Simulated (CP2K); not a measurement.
# H2O (water): PBE/aug-cc-pVTZ

Wanted: the energy of H2O (water). 

The calculation is run with CP2K 2026.2.

**Measured values to compare with.**

From NIST CCCBDB, for the gas: dipole moment 1.85 D.

The results are compared with them further down.

**1. Starting point**

H2O: 3 atoms, total charge 0, spin state singlet. SMILES: `O`. Geometry: relaxed at PBE0-D4/def2-TZVP.

Bond lengths: O1–H2 0.960 Å, O1–H3 0.960 Å. Angles: H2–O1–H3 105.1°.

**2. The energy at PBE/aug-cc-pVTZ**

Input file job.inp:

```
&FORCE_EVAL
  METHOD QS
  &DFT
    BASIS_SET_FILE_NAME ./aug_cc_pvtz.basis
    POTENTIAL_FILE_NAME POTENTIAL
    # Quickstep
    &QS
      METHOD GAPW
      EPS_DEFAULT 1.0E-10
    &END
    # plane-wave cutoff in Ry
    &MGRID
      CUTOFF 280
      REL_CUTOFF 50
      NGRIDS 4
    &END
    &POISSON
      PERIODIC NONE
      POISSON_SOLVER WAVELET
    &END
    # self-consistent field
    &SCF
      SCF_GUESS ATOMIC
      EPS_SCF 1.0E-07
      MAX_SCF 150
      ADDED_MOS 10
      &DIAGONALIZATION
        ALGORITHM STANDARD
      &END
      &MIXING
        METHOD BROYDEN_MIXING
        ALPHA 0.3
        NBUFFER 4
      &END
    &END
    # functional
    &XC
      &XC_FUNCTIONAL
        &GGA_X_PBE
        &END
        &GGA_C_PBE
        &END
      &END
    &END
    # extra output
    &PRINT
      &MOMENTS
        PERIODIC F
        REFERENCE COM
        MAX_MOMENT 1
      &END
      &MO ON
        ENERGIES T
        OCCUPATION_NUMBERS T
        NDIGITS 6
        &EACH
          QS_SCF 0
        &END
        ADD_LAST NUMERIC
      &END
      &LOWDIN ON
      &END
      &HIRSHFELD OFF
      &END
    &END
  &END
  # atoms, cell and kinds
  &SUBSYS
    # box in angstrom
    &CELL
      ABC 12.9 12.9 12.9
      PERIODIC NONE
    &END
    &COORD
      O     -0.302700     0.200200    -0.140600
      H      0.466500     0.548400     0.315300
      H     -0.163800    -0.748600    -0.174700
    &END
    &TOPOLOGY
      &CENTER_COORDINATES
      &END
    &END
    &KIND O
      BASIS_SET aug-cc-pVTZ
      POTENTIAL ALL
      LEBEDEV_GRID 194
      RADIAL_GRID 100
    &END
    &KIND H
      BASIS_SET aug-cc-pVTZ
      POTENTIAL ALL
      LEBEDEV_GRID 194
      RADIAL_GRID 100
    &END
  &END
&END
&GLOBAL
  PROJECT_NAME job
  RUN_TYPE ENERGY
  PRINT_LEVEL MEDIUM
&END
```

Command:

```sh
$ OMP_NUM_THREADS=1 cp2k.psmp -i job.inp > job.out 2>&1
```

Standard output:

```text
CP2K| version string:                                       CP2K version 2026.2
[...]
 GLOBAL| Method name                                                        CP2K
[...]
 GLOBAL| Run type                                                         ENERGY
[...]
 DFT| Spin restricted Kohn-Sham (RKS) calculation                            RKS
 DFT| Multiplicity                                                             1
[...]
 DFT| Charge                                                                   0
[...]
 FUNCTIONAL| GGA_X_PBE:
[...]
 FUNCTIONAL| GGA_C_PBE:
[...]
 QS| Method:                                                                GAPW
[...]
 QS| Density cutoff [a.u.]:                                                140.0
[...]
 QS| Relative density cutoff [a.u.]:                                        25.0
[...]
                             - Atoms:                                          3
[...]
                             - Spherical basis functions:                     92
[...]
 Number of electrons:                                                         10
[...]
     1 NoMix/Diag. 0.30E+00    3.1     1.25735158       -76.3503993445 -7.64E+01
[...]
    39 Broy./Diag. 0.30E+00    2.7     0.00000002       -76.3801226658 -2.57E-08
  *** SCF run converged in    39 steps ***
[...]
  Overlap energy of the core charge distribution:               0.00000010778700
  Self energy of the core charge distribution:                -75.73106814560732
  Core Hamiltonian energy:                                     -5.34534821013931
  Hartree energy:                                              21.11134370481222
  Exchange-correlation energy:                                 -4.09975974697621
[...]
                     Mulliken Population Analysis
 #  Atom  Element  Kind  Atomic population                           Net charge
       1     O        1          8.316755                             -0.316755
       2     H        2          0.841594                              0.158406
       3     H        2          0.841651                              0.158349
 # Total charge                             10.000000                 -0.000000
[...]
  Dipole moment [Debye]
    X=  0.1391029E+01 Y= -0.9200263E+00 Z=  0.6461212E+00  Total=      1.7885424
 ENERGY| Total FORCE_EVAL ( QS ) energy [hartree]            -76.380122665821688
[...]
```

It took 1.8 min on 1 thread of Arm Neoverse V1, shared host; peak memory 1.4 GiB.

**3. Results**

At PBE/aug-cc-pVTZ:

| quantity | value |
| --- | --- |
| total energy | -76.38012 Eh |
| dipole moment | 1.79 D |
| HOMO energy | -7.24 eV |
| LUMO energy | -0.93 eV |
| HOMO–LUMO gap | 6.32 eV |

What this shows: The measured dipole moment is 1.85 D (NIST CCCBDB); the computed value is 0.06 D (3 %) too low.
